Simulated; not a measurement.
In plane-wave PAW r²SCAN, V₃Si in the A15 (Cr3Si type) structure (Pm-3n) relaxes to a = 4.678 Å. Its formation energy from the elements is -0.51 eV/atom, with no fitted shifts.

Electronic character: metallic (no gap). The magnetic state found is ferromagnetic. The net moment is 0.20 μB per atom.

An equation-of-state fit gives a bulk modulus of 205 GPa. The relaxed-ion elastic constants in GPa are C11 = 308, C12 = 155, C44 = 79.8. The elastic constants imply a Debye temperature near 522 K. Bader charges are Si -1.49, V +0.50 e.

Measured, for comparison: a (Å) 4.724 [temperature not stated; as given in arXiv:2309.11055] against 4.678; B₀ (GPa) 171 [room temperature; 300 K; as given in Z. W. Lu, Barry M. Klein, Physical Review Letters (1997), arXiv:cond-mat/9704251] against 205; K_Hill (GPa) 171 [room temperature; 300 K; as given in Z. W. Lu, Barry M. Klein, Physical Review Letters (1997), arXiv:cond-mat/9704251] against 206. The calculation is for a static lattice.

The r²SCAN relaxation kept the symmetry of its start. Magnetic state: ferromagnetic, the only order run, not a proven ground state. Other orbital occupations within this spin state were not tried. As this level gives no gap, shear constants depend on the k-mesh and smearing (Fermi–Dirac, 0.1 eV here). The references are the lowest solids computed at this level, not always the standard phases.

Potentials: the later of the program's two PAW sets.
